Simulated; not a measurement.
# PH− (doublet): inputs that go wrong at distance P1–H2 = 1.589 Å

3 inputs are run for PH− (doublet) as typed; the log has to tell whether the result can be used and what must change.

Computed with an electronic-structure code, Gaussian basis. Level: the settings change from run to run.

20 further runs of the same task are left out: 1 for a known fault of the program, 16 that didn't finish, 3 set aside as unsound or not needed.

## 1. What is computed

The geometry derives from a PBE0/def2-TZVPD stationary point (not a proven minimum). One bond is set to the value named and the two fragments are kept rigid.

2 atoms, charge -1, spin multiplicity 2.

Atoms are counted from 1 here; the program's logs count them from 0.

Bond lengths: P1–H2 1.589 Å.

## 2. Try 1

in.yaml reads:

```yaml
crystal:
  periodic: [false, false, false]
  atoms:
    - {symbol: P, position_ang: [0.000000, 0.000000, 0.000000]}
    - {symbol: H, position_ang: [0.000000, 0.000000, 1.589000]}
basis:
  gaussian: {orbitals: "6-31++G**"}
total_charge: -1
magnetization: {spin_polarized: false, initial_magnetization: 1}
correlation: {method: ccsd_t, frozen_orbitals: {P: 0}}
scf: {lower_state_search: full}
```

Command:

```console
dft run in.yaml --threads 1 --pin off --events-out ev --progress --plain --max-ram 2393MiB
```

What it wrote:

```text
Functional definition: HF
  name "HF"
  cite "Fock, Z. Phys. 61, 126 (1930) doi:10.1007/BF01340294"
  parent pbe
  exchange = exact_x
  correlation = 0
Error: "frozen_orbitals" has no count for H
```

Wall time 0.03 s (1 thread of Arm Neoverse V2, shared host).

What is wrong: The run was refused. The frozen-orbital counts are incomplete or too large. To mend it, leave frozen_orbitals out, or give each element a count that its core has.

## 3. Try 2

in.yaml reads:

```yaml
crystal:
  periodic: [false, false, false]
  atoms:
    - {symbol: P, position_ang: [0.000000, 0.000000, 0.000000]}
    - {symbol: H, position_ang: [0.000000, 0.000000, 3.002733]}
basis:
  gaussian: {orbitals: "6-31++G**"}
total_charge: -1
magnetization: {spin_polarized: true, initial_magnetization: 1}
correlation: {method: bccd, electrons: valence}
scf: {lower_state_search: full}
```

The command is unchanged.

What it wrote:

```text
Functional definition: HF
  name "HF"
  cite "Fock, Z. Phys. 61, 126 (1930) doi:10.1007/BF01340294"
  parent pbe
  exchange = exact_x
  correlation = 0
251 factors; integrals over basis functions are off by at most 3.4e-4 eV
mean field evaluation 1: about -9280.4702 eV, gradient 1.3e1 eV
mean field evaluation 2: about -9280.4966 eV, gradient 1.3e1 eV
mean field evaluation 4: about -9282.6366 eV, gradient 1.6e0 eV
mean field evaluation 8: about -9282.6679 eV, gradient 2.8e-1 eV
mean field evaluation 16: about -9283.9222 eV, gradient 2.5e-6 eV
mean field evaluation 32: about -9283.9222 eV, gradient 1.5e-5 eV
mean field evaluation 64: about -9283.5853 eV, gradient 2.2e0 eV
mean field evaluation 96: about -9283.5045 eV, gradient 1.6e-6 eV
mean field evaluation 128: about -9283.4648 eV, gradient 3.0e-1 eV
mean field evaluation 160: about -9277.6452 eV, gradient 1.7e1 eV
mean field evaluation 192: about -9283.2106 eV, gradient 2.7e-1 eV
mean field evaluation 224: about -9283.2268 eV, gradient 4.0e-1 eV
mean field evaluation 256: about -9279.5388 eV, gradient 1.0e1 eV
mean field evaluation 288: about -9283.4483 eV, gradient 1.9e-1 eV
mean field evaluation 320: about -9283.7952 eV, gradient 1.6e-3 eV
mean field evaluation 352: about -9283.2142 eV, gradient 1.1e-2 eV
mean field evaluation 384: about -9280.9231 eV, gradient 6.4e-2 eV
mean field evaluation 416: about -9281.0323 eV, gradient 8.2e-1 eV
mean field evaluation 448: about -9279.5430 eV, gradient 6.5e-2 eV
mean field evaluation 480: about -9283.4507 eV, gradient 2.0e-2 eV
mean field evaluation 512: about -9278.0009 eV, gradient 1.6e1 eV
mean field evaluation 544: about -9282.1199 eV, gradient 8.6e-1 eV
mean field evaluation 576: about -9282.9926 eV, gradient 7.9e-1 eV
mean field evaluation 608: about -9282.7294 eV, gradient 2.3e0 eV
mean field evaluation 640: about -9283.5045 eV, gradient 2.1e-2 eV
mean field evaluation 672: about -9283.2143 eV, gradient 1.1e-2 eV
mean field evaluation 704: about -9283.2508 eV, gradient 1.8e0 eV
mean field evaluation 736: about -9281.6852 eV, gradient 1.3e0 eV
mean field evaluation 768: about -9282.1214 eV, gradient 5.2e-3 eV
mean field evaluation 800: about -9281.5993 eV, gradient 8.4e-1 eV
mean field evaluation 832: about -9281.5152 eV, gradient 8.3e-1 eV
mean field evaluation 864: about -9281.2771 eV, gradient 6.7e-4 eV
mean field evaluation 896: about -9280.7744 eV, gradient 3.9e0 eV
mean field evaluation 928: about -9280.3936 eV, gradient 1.1e1 eV
mean field evaluation 960: about -9283.1451 eV, gradient 1.6e0 eV
mean field evaluation 992: about -9283.8977 eV, gradient 7.2e-1 eV
mean field evaluation 1024: about -9282.0004 eV, gradient 7.8e0 eV
mean field evaluation 1056: about -9283.4501 eV, gradient 9.1e-2 eV
mean field evaluation 1088: about -9283.7895 eV, gradient 2.6e-1 eV
mean field evaluation 1120: about -9283.5045 eV, gradient 2.6e-2 eV
mean field evaluation 1152: about -9283.4129 eV, gradient 3.7e-1 eV
mean field evaluation 1184: about -9283.4507 eV, gradient 3.6e-3 eV
mean field evaluation 1216: about -9279.7171 eV, gradient 6.9e0 eV
mean field evaluation 1248: about -9282.1090 eV, gradient 4.6e-1 eV
mean field evaluation 1280: about -9280.9234 eV, gradient 4.6e-2 eV
mean field evaluation 1312: about -9280.9242 eV, gradient 2.4e-2 eV
mean field evaluation 1344: about -9281.3497 eV, gradient 3.4e0 eV
mean field evaluation 1376: about -9283.0329 eV, gradient 3.6e0 eV
mean field evaluation 1408: about -9282.1551 eV, gradient 4.2e-2 eV
mean field evaluation 1440: about -9283.2143 eV, gradient 8.1e-3 eV
mean field evaluation 1472: about -9283.7943 eV, gradient 1.2e-1 eV
mean field evaluation 1504: about -9283.4507 eV, gradient 3.7e-4 eV
mean field evaluation 1536: about -9282.6761 eV, gradient 4.7e-2 eV
mean field evaluation 1568: about -9279.4789 eV, gradient 3.7e0 eV
mean field evaluation 1600: about -9279.2336 eV, gradient 1.0e-2 eV
mean field evaluation 1632: about -9283.4217 eV, gradient 3.6e0 eV
mean field evaluation 1664: about -9283.9222 eV, gradient 1.0e-3 eV
mean field evaluation 1696: about -9282.7573 eV, gradient 3.9e0 eV
mean field evaluation 1728: about -9283.4922 eV, gradient 4.9e-1 eV
mean field evaluation 1760: about -9281.3918 eV, gradient 8.7e0 eV
mean field evaluation 1792: about -9282.6763 eV, gradient 5.6e-3 eV
mean field evaluation 1824: about -9283.2142 eV, gradient 3.3e-2 eV
mean field evaluation 1856: about -9283.7950 eV, gradient 4.5e-2 eV
mean field evaluation 1888: about -9282.1276 eV, gradient 8.5e0 eV
mean field evaluation 1920: about -9279.6772 eV, gradient 8.7e0 eV
mean field evaluation 1952: about -9278.1088 eV, gradient 6.4e0 eV
mean field evaluation 1984: about -9280.4880 eV, gradient 3.5e-4 eV
mean field -9283.92222227 eV, -341.1778487997 hartree, gradient 1.8e-6 eV, S^2 1.685120; 33 other end points of the search recorded, 0 dependent functions left out
determinant -9283.92222227 eV, -341.1778487997 hartree, with singles and doubles -9286.43864257 eV, -341.2703255402 hartree
determinant -9283.79515493 eV, -341.1731791612 hartree, with singles and doubles -9286.37118804 eV, -341.2678466322 hartree
determinant -9283.50452366 eV, -341.1624986591 hartree, with singles and doubles -9286.11668551 eV, -341.2584938365 hartree
determinant -9283.45074176 eV, -341.1605222108 hartree, with singles and doubles -9286.16891228 eV, -341.2604131350 hartree
determinant -9283.21426638 eV, -341.1518319009 hartree, with singles and doubles -9285.68306608 eV, -341.2425586165 hartree
determinant -9282.15528436 eV, -341.1129150293 hartree, with singles and doubles -9285.21929837 eV, -341.2255154675 hartree
determinant -9282.12142356 eV, -341.1116706678 hartree, with singles and doubles -9285.01860924 eV, -341.2181402779 hartree
determinant -9281.27712321 eV, -341.0806432023 hartree, with singles and doubles -9284.48539744 eV, -341.1985451059 hartree
determinant -9280.92419908 eV, -341.0676734799 hartree, with singles and doubles -9284.05760897 eV, -341.1828241693 hartree
determinant -9280.92128240 eV, -341.0675662937 hartree, with singles and doubles -9284.03489390 eV, -341.1819894059 hartree
determinant -9280.66577691 eV, -341.0581766402 hartree, with singles and doubles -9282.70991280 eV, -341.1332972487 hartree
determinant -9280.62672006 eV, -341.0567413276 hartree, with singles and doubles -9283.25111012 eV, -341.1531858833 hartree
determinant -9280.48800525 eV, -341.0516436523 hartree, with singles and doubles -9282.71426766 eV, -341.1334572870 hartree
determinant -9280.44759608 eV, -341.0501586427 hartree, with singles and doubles -9282.45675702 eV, -341.1239939455 hartree
determinant -9283.92222227 eV, -341.1778487997 hartree, with singles and doubles -9286.47528926 eV, -341.2716722812 hartree
determinant -9283.79515493 eV, -341.1731791612 hartree, with singles and doubles -9286.38917032 eV, -341.2685074686 hartree
determinant -9283.50452366 eV, -341.1624986591 hartree, with singles and doubles -9286.23696946 eV, -341.2629141901 hartree
determinant -9283.45074176 eV, -341.1605222108 hartree, with singles and doubles -9286.21653272 eV, -341.2621631539 hartree
5 core orbitals not correlated: weight in the atoms' cores, before any rotation towards them, 1.000 or more for the frozen orbitals, at most 0.000 for the correlated occupied ones
reference -9283.92222227 eV, -341.1778487997 hartree; 4, 3 occupied and 20, 21 virtual orbitals, 251 factors
second order -1.98228486 eV of doubles, -0.00000000 eV of singles
cycle   1  -2.56637868 eV  change   -1.3e-2 eV  update   3.1e-2
cycle   2  -2.55679866 eV  change    9.6e-3 eV  update   1.1e-2
cycle   3  -2.54756563 eV  change    9.2e-3 eV  update   6.2e-3
cycle   4  -2.54557061 eV  change    2.0e-3 eV  update   3.5e-3
cycle   5  -2.54562443 eV  change   -5.4e-5 eV  update   2.3e-3
cycle   6  -2.54621359 eV  change   -5.9e-4 eV  update   1.2e-3
cycle   7  -2.54681649 eV  change   -6.0e-4 eV  update   7.5e-4
cycle   8  -2.54724638 eV  change   -4.3e-4 eV  update   5.5e-4
cycle   9  -2.54779011 eV  change   -5.4e-4 eV  update   4.5e-4
cycle  10  -2.54809633 eV  change   -3.1e-4 eV  update   3.3e-4
cycle  11  -2.54831467 eV  change   -2.2e-4 eV  update   2.2e-4
cycle  12  -2.54845469 eV  change   -1.4e-4 eV  update   1.4e-4
cycle  13  -2.54852455 eV  change   -7.0e-5 eV  update   1.1e-4
cycle  14  -2.54858646 eV  change   -6.2e-5 eV  update   8.6e-5
cycle  15  -2.54861986 eV  change   -3.3e-5 eV  update   5.9e-5
cycle  16  -2.54865552 eV  change   -3.6e-5 eV  update   3.8e-5
cycle  17  -2.54866476 eV  change   -9.2e-6 eV  update   2.1e-5
cycle  18  -2.54866672 eV  change   -2.0e-6 eV  update   1.0e-5
cycle  19  -2.54866769 eV  change   -9.7e-7 eV  update   5.3e-6
WARN: the results are in doubt because among natural orbitals full CI differs from the method by -0.087 eV
Total energy: -9286.47088996 eV, -341.2715106100 hartree
In doubt: among natural orbitals full CI differs from the method by -0.087 eV
```

It took 3.4 s on 1 thread of Arm Neoverse V2, shared host.

Diagnosis: The run converged, which proves nothing about the input. The coordinates are scaled by the bohr-ångström factor. The shortest distance is 3.00 Å, against 1.59 Å in the geometry of step 1. Its energy belongs to another geometry. Fix: restore the coordinates in ångström.

## 4. Try 3

in.yaml reads:

```yaml
crystal:
  periodic: [false, false, false]
  atoms:
    - {symbol: P, position_ang: [0.000000, 0.000000, 0.000000]}
    - {symbol: H, position_ang: [0.000000, 0.000000, 1.589000]}
basis:
  gaussian: {orbitals: aug-cc-pVDZ, point_charges: [{charge: 0.50, position_ang: [4.404, 0.287, -0.397]}]}
total_charge: -1
magnetization: {spin_polarized: false, initial_magnetization: 1}
correlation: {method: ccsd_t, frozen_orbitals: {P: 0}}
output: {forces: true}
```

Same command.

What it wrote:

```text
Functional definition: HF
  name "HF"
  cite "Fock, Z. Phys. 61, 126 (1930) doi:10.1007/BF01340294"
  parent pbe
  exchange = exact_x
  correlation = 0
Error: "frozen_orbitals" has no count for H
```

Wall time 0.03 s (1 thread of Arm Neoverse V2, shared host).

Diagnosis: The run was refused. The frozen-orbital counts are incomplete or too large. To mend it, leave frozen_orbitals out, or give each element a count that its core has.

## 5. Summary

| try | level | ended | cause | time |
| --- | --- | --- | --- | --- |
| 1 | CCSD(T) on ROHF/6-31++G** | refused | the frozen-orbital counts are incomplete or too large | 0.03 s |
| 2 | BCCD on UHF/6-31++G** | converged | the coordinates are scaled by the bohr-ångström factor | 3.4 s |
| 3 | CCSD(T) on ROHF/aug-cc-pVDZ | refused | the frozen-orbital counts are incomplete or too large | 0.03 s |

2 refused, 1 converged. The input that converges on a wrong geometry or spin is the dangerous one: no error points at it, so geometry and ⟨S²⟩ have to be checked.
